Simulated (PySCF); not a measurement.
**MgH2 (SMILES [H][Mg][H]) at BLYP/def2-TZVP**

What is the vertical ionisation energy of MgH2 at BLYP/def2-TZVP? 

The calculation is run with PySCF 2.14.0.

## (1) The system as given

MgH2 has 3 atoms, charge 0, and is taken as a singlet. SMILES: `[H][Mg][H]`. The shape comes from GFN2-xTB, which is rough for such elements, and wasn't checked as a minimum.

Bond lengths: Mg1–H2 1.630 Å, Mg1–H3 1.633 Å. Angles: H2–Mg1–H3 179.9°.

## (2) The energy at BLYP/def2-TZVP

Input file mol.xyz:

```xyz
3
H2Mg
Mg     0.000850     0.000480     0.000960
H     -0.017730    -0.021700     1.630720
H      0.016880     0.021220    -1.631680
```

Input file input.py:

```python
# MgH2
from pyscf import gto, dft

mol = gto.M(
    atom='mol.xyz',
    verbose=3,
    max_memory=1860,
    basis='def2-tzvp',
    spin=0,
)

calc0 = dft.RKS(mol)
calc0.xc = 'blyp'
calc0.grids.level = 4
calc0.conv_tol = 1e-10
calc0.kernel()
if not calc0.converged:
    calc0 = calc0.newton().run(calc0.mo_coeff, calc0.mo_occ)

energy = calc0.e_tot
print('Final energy', energy)
```

Started as:

```
OMP_NUM_THREADS=1 python input.py
```

What it wrote:

```text
converged SCF energy = -201.235615115021
Final energy -201.23561511502132
```

Run time: 1.7 s. Hardware: 1 thread of Arm Neoverse V1, shared host; peak memory 0.22 GiB.

## (3) The doublet cation

Input file calc.py:

```python
from pyscf import gto, dft

molecule = gto.M(
    atom='Mg 0.000850 0.000480 0.000960; H -0.017730 -0.021700 1.630720; H 0.016880 0.021220 -1.631680',
    charge=1,
    max_memory=1860,
    spin=1,
    verbose=4,
    basis='def2-tzvp',
)

mf = dft.UKS(molecule)
mf.xc = 'blyp'
mf.grids.level = 4
mf.conv_tol = 1e-10
mf.kernel()
if not mf.converged:
    mf = mf.newton().run(mf.mo_coeff, mf.mo_occ)

etot = mf.e_tot
print('E = %.10f Eh' % etot)
```

Started as:

```
OMP_NUM_THREADS=1 python calc.py
```

What it wrote:

```text
PySCF version 2.14.0

[INPUT] num. atoms = 3
[INPUT] num. electrons = 13
[INPUT] charge = 1
[INPUT] spin (= nelec alpha-beta = 2S) = 1
[INPUT] symmetry False subgroup None
[INPUT] Mole.unit = angstrom
[INPUT] Symbol           X                Y                Z      unit          X                Y                Z       unit  Magmom
[INPUT]  1 Mg     0.000850000000   0.000480000000   0.000960000000 AA    0.001606267206   0.000907068540   0.001814137080 Bohr   0.0
[INPUT]  2 H     -0.017730000000  -0.021700000000   1.630720000000 AA   -0.033504844189  -0.041007056903   3.081614185851 Bohr   0.0
[INPUT]  3 H      0.016880000000   0.021220000000  -1.631680000000 AA    0.031898576983   0.040099988363  -3.083428322930 Bohr   0.0

nuclear repulsion = 7.94690707908492
number of shells = 20
number of NR pGTOs = 69
number of NR cGTOs = 44
basis = def2-tzvp
ecp = {}

******** <class 'pyscf.dft.uks.UKS'> ********
method = UKS
initial guess = minao
damping factor = 0
level_shift factor = 0
DIIS = <class 'pyscf.scf.diis.CDIIS'>
diis_start_cycle = 1
diis_space = 8
diis_damp = 0
SCF conv_tol = 1e-10
SCF conv_tol_grad = None
SCF max_cycles = 50
direct_scf = True
direct_scf_tol = 1e-13
number electrons alpha = 7  beta = 6
XC library pyscf.dft.libxc version 7.0.0
    S. Lehtola, C. Steigemann, M. J.T. Oliveira, and M. A.L. Marques.,  SoftwareX 7, 1–5 (2018)
XC functionals = blyp
    A. D. Becke.,  Phys. Rev. A 38, 3098 (1988)
    C. Lee, W. Yang, and R. G. Parr.,  Phys. Rev. B 37, 785 (1988)
    B. Miehlich, A. Savin, H. Stoll, and H. Preuss.,  Chem. Phys. Lett. 157, 200 (1989)
radial grids:
    Treutler-Ahlrichs [JCP 102, 346 (1995); DOI:10.1063/1.469408] (M4) radial grids

becke partition: Becke, JCP 88, 2547 (1988); DOI:10.1063/1.454033
pruning grids: <function nwchem_prune>
grids dens level: 4
symmetrized grids: False
atomic radii adjust function: <function treutler_atomic_radii_adjust>
small_rho_cutoff = 0
Set gradient conv threshold to 1e-05
tot grids = 59376
init E= -201.101407620772
[... the frontier-level lines of each cycle are left out ...]


cycle= 1 E= -200.87693036433  delta_E= 0.224  |g|= 0.132  |ddm|= 0.926
cycle= 2 E= -200.88656353644  delta_E= -0.00963  |g|= 0.0979  |ddm|= 0.539
cycle= 3 E= -200.888522019669  delta_E= -0.00196  |g|= 0.0208  |ddm|= 0.132
cycle= 4 E= -200.885337904717  delta_E= 0.00318  |g|= 0.052  |ddm|= 0.11
cycle= 5 E= -200.889117494621  delta_E= -0.00378  |g|= 0.00186  |ddm|= 0.0817
cycle= 6 E= -200.889122659914  delta_E= -5.17e-06  |g|= 0.000216  |ddm|= 0.006
cycle= 7 E= -200.889122723438  delta_E= -6.35e-08  |g|= 7.91e-05  |ddm|= 0.00108
cycle= 8 E= -200.889122730976  delta_E= -7.54e-09  |g|= 4.06e-06  |ddm|= 0.000182
cycle= 9 E= -200.889122730997  delta_E= -2e-11  |g|= 2.86e-07  |ddm|= 1.39e-05
Extra cycle  E= -200.889122730996  delta_E= 5.4e-13  |g|= 8e-07  |ddm|= 1.44e-06
converged SCF energy = -200.889122730996  <S^2> = 0.76627592  2S+1 = 2.0162102
E = -200.8891227310 Eh
```

Run time: 2.6 s. Hardware: 1 thread of Arm Neoverse V1, shared host; peak memory 0.23 GiB.

## (4) Outcome

Level: BLYP/def2-TZVP.

```
                                          quantity          value
                        singlet MgH2: total energy  -201.23562 Eh
                       singlet MgH2: dipole moment         0.01 D
                         singlet MgH2: HOMO energy       -6.00 eV
                         singlet MgH2: LUMO energy       -1.07 eV
                       singlet MgH2: HOMO–LUMO gap        4.94 eV
                      doublet cation: total energy  -200.88912 Eh
doublet cation: HOMO energy (highest over α and β)      -14.30 eV
 doublet cation: LUMO energy (lowest over α and β)      -12.92 eV
                              doublet cation: ⟨S²⟩          0.766
vertical ionisation energy (to the doublet cation)       9.429 eV
```

**Reading.** Removing an electron at fixed nuclei costs 9.43 eV (217 kcal/mol). −ε(HOMO) before ionisation, 6.00 eV, is 3.43 eV below this ionisation energy. Mulliken charges (doublet cation) run from +0.22 on H2 to +0.57 on Mg1; they depend strongly on the basis.
